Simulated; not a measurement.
Rock-salt RbF was calculated with HSE06 (plane waves, PAW).

Run with plane-wave cutoff 460 eV, 8×8×8 k mesh, Fermi–Dirac smearing 0.01 eV, scalar-relativistic PAW data made under PBE.

A third-order Birch–Murnaghan fit to the energies gives V0 = 23.020 Å³/atom, B0 = 26.8 GPa, B′ = 5.0.

```json
[
 {"V (Å³/atom)": "21.856", "P (GPa)": "1.586"},
 {"V (Å³/atom)": "22.431", "P (GPa)": "[?]"},
 {"V (Å³/atom)": "23.209", "P (GPa)": "-0.214"},
 {"V (Å³/atom)": "23.582", "P (GPa)": "[?]"},
 {"V (Å³/atom)": "24.157", "P (GPa)": "[?]"}
]
```

**Question.** Estimate the withheld pressures from this fit; the answers are the runs' own values.

**Answer.** 
- 22.431, P (GPa): 0.743
- 23.582, P (GPa): -0.608
- 24.157, P (GPa): -1.146

The formula P = (3/2) B0 (x^(7/3) − x^(5/3)) [1 + (3/4)(B′ − 4)(x^(2/3) − 1)] with x = V0/V meets the computed pressures within 0.01 GPa when these rounded values are put in.

Measured, for comparison: bulk modulus 30.1 GPa (4 K, zero-point motion not removed; as tabulated in Doll and Stoll (1998), arXiv:cond-mat/9801031). Computed (rounded) less measured: bulk modulus -11 %.

It cost very roughly 8 core-minutes of CPU time.
